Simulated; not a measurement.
System: chalcopyrite CdSnP2. Method: PBEsol (PAW).

Run with plane-wave cutoff 520 eV, 8×8×8 k mesh, Fermi–Dirac smearing 0.01 eV, scalar-relativistic PAW data made under PBE.

Shape and atoms are relaxed at each volume.

The direct gap at Γ against volume; x = 100 ln(V/25.055 Å³). One gap is withheld.

```tsv
V (Å³/atom)	x	gap (eV)
24.052	-4.09	0.537
24.554	-2.02	0.445
25.055	0.00	0.355
25.556	1.98	0.268
26.057	3.92	?
```

Question: Fit a straight line to the rows shown, give the volume deformation potential and predict the withheld gap.

Answer: Means of the 4 rows: x̄ = -1.032, ȳ = 0.4012 eV. Σ(x − x̄)(y − ȳ) = -0.9074 and Σ(x − x̄)² = 20.465, so the slope is -0.0443 eV per unit of x, and dE_g/d ln V = -4.4 eV. At x = 3.92: 0.4012 + (-0.0443) × (3.92 − (-1.032)) = 0.182 eV. The run gives 0.183 eV, 0.001 eV above the line.

Measured, for comparison: band gap 1.17 eV (temperature not stated, no zero-point or thermal correction, direct or pseudo-direct at Γ; as tabulated in Ghosh et al. (2024), arXiv:2401.16805).

Spin–orbit coupling is not included.

Note: the relaxation could not lower the start's symmetry, so the cell can be a saddle point above a distorted one; the bulk modulus comes from volumes at which shape and atoms were relaxed.

The program is an electronic-structure code.
